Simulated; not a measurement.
# O2 (triplet): inputs that go wrong at distance O1–O2 = 0.957 Å

2 inputs are run for O2 (triplet) as typed; the log has to tell whether the result can be used and what must change.

The runs use an electronic-structure code, Gaussian basis; the settings change from run to run.

24 further runs of the same task are left out: 4 for a known fault of the program, 18 that didn't finish, 2 set aside as unsound or not needed.

## Step 1: What is computed

The geometry derives from a PBE0/def2-TZVP stationary point (not a proven minimum). One bond is set to the value named and the two fragments are kept rigid.

2 atoms, charge 0, spin multiplicity 3.

Atoms are counted from 1 here; the program's logs count them from 0.

Bond lengths: O1–O2 0.957 Å.

## Step 2: Attempt 1

Contents of in.yaml:

```yaml
crystal:
  periodic: [false, false, false]
  atoms:
    - {symbol: O, position_ang: [0.000000, 0.000000, 0.000000]}
    - {symbol: O, position_ang: [0.000000, 0.000000, 0.957000]}
basis:
  gaussian: {orbitals: STO-3G}
magnetization: {spin_polarized: false, initial_magnetization: 2}
correlation: {active_space: {window: {electrons: 4, orbitals: 4}, states: [{multiplicity: 3, irrep: T2g, weights: [1]}]}}
```

Command:

```bash
$ dft run in.yaml --threads 1 --pin off --events-out ev --progress --plain --max-ram 2393MiB
```

Standard output:

```text
Functional definition: HF
  name "HF"
  cite "Fock, Z. Phys. 61, 126 (1930) doi:10.1007/BF01340294"
  parent pbe
  exchange = exact_x
  correlation = 0
149 factors; integrals over basis functions are off by at most 5.3e-8 eV
mean field evaluation 1: about -4009.2526 eV, gradient 8.3e0 eV
mean field evaluation 2: about -4009.3837 eV, gradient 8.4e0 eV
mean field evaluation 4: about -4009.4976 eV, gradient 1.5e-1 eV
mean field evaluation 8: about -4009.4975 eV, gradient 7.7e-6 eV
mean field -4009.49752559 eV, -147.3463163305 hartree, gradient 7.6e-6 eV, S^2 2.000000; 0 other end points of the search recorded, 0 dependent functions left out
reference -4009.49752559 eV, -147.3463163305 hartree; 9, 7 occupied and 1, 3 virtual orbitals, 149 factors
Error: the irrep T2g is not accepted for these orbitals, which take Ag, B3u, B2u, B1g, B1u, B2g, B3g, Au, or 1 to 8
```

Wall time 0.06 s (1 thread of Arm Neoverse V1, shared host).

**Diagnosis.** The run stopped with an error. The symmetry label isn't in the molecule's group. To mend it, name an irrep that the log lists.

## Step 3: Attempt 2

Contents of in.yaml:

```yaml
crystal:
  periodic: [false, false, false]
  atoms:
    - {symbol: O, position_ang: [0.000000, 0.050000, 1.007000]}
    - {symbol: O, position_ang: [0.000000, 0.000000, 0.957000]}
basis:
  gaussian: {orbitals: 6-31G}
magnetization: {spin_polarized: false, initial_magnetization: 2}
correlation: {active_space: {window: {electrons: 4, orbitals: 4}}}
```

The command is unchanged.

Standard output:

```text
Functional definition: HF
  name "HF"
  cite "Fock, Z. Phys. 61, 126 (1930) doi:10.1007/BF01340294"
  parent pbe
  exchange = exact_x
  correlation = 0
148 factors; integrals over basis functions are off by at most 5.4e-5 eV
mean field evaluation 1: about 5121.9804 eV, gradient 1.3e2 eV
mean field evaluation 2: about 5121.5392 eV, gradient 1.3e2 eV
mean field evaluation 4: about 5116.5821 eV, gradient 2.2e-1 eV
a density is far from that of the atoms, so the factors are made again for it
173 factors; integrals over basis functions are off by at most 3.2e-6 eV
mean field evaluation 8: about 5116.9424 eV, gradient 4.1e0 eV
mean field evaluation 16: about 5116.5877 eV, gradient 2.2e-1 eV
mean field 5116.58758155 eV, 188.0311254743 hartree, gradient 3.0e-6 eV, S^2 2.000000; 1 other end points of the search recorded, 1 dependent functions left out
reference 5116.58758155 eV, 188.0311254743 hartree; 9, 7 occupied and 8, 10 virtual orbitals, 173 factors
state 5116.14547522 eV, 188.0148783663 hartree
Total energy: 5116.14547522 eV, 188.0148783663 hartree
```

Run time: 0.36 s. Hardware: 1 thread of Arm Neoverse V1, shared host.

Diagnosis: The run converged, which proves nothing about the input. One atom lies on top of another. The shortest distance is 0.07 Å, against 0.96 Å in the geometry of step 1. Its energy belongs to another geometry. Fix: restore its position.

## Step 4: Summary

| attempt | level | ended | cause | time |
| --- | --- | --- | --- | --- |
| 1 | CASSCF(4,4)/STO-3G | stopped by an error | the symmetry label isn't in the molecule's group | 0.06 s |
| 2 | CASSCF(4,4)/6-31G | converged | one atom lies on top of another | 0.36 s |

1 stopped by an error, 1 converged. The input that converges on a wrong geometry or spin is the dangerous one: no error points at it, so geometry and ⟨S²⟩ have to be checked.
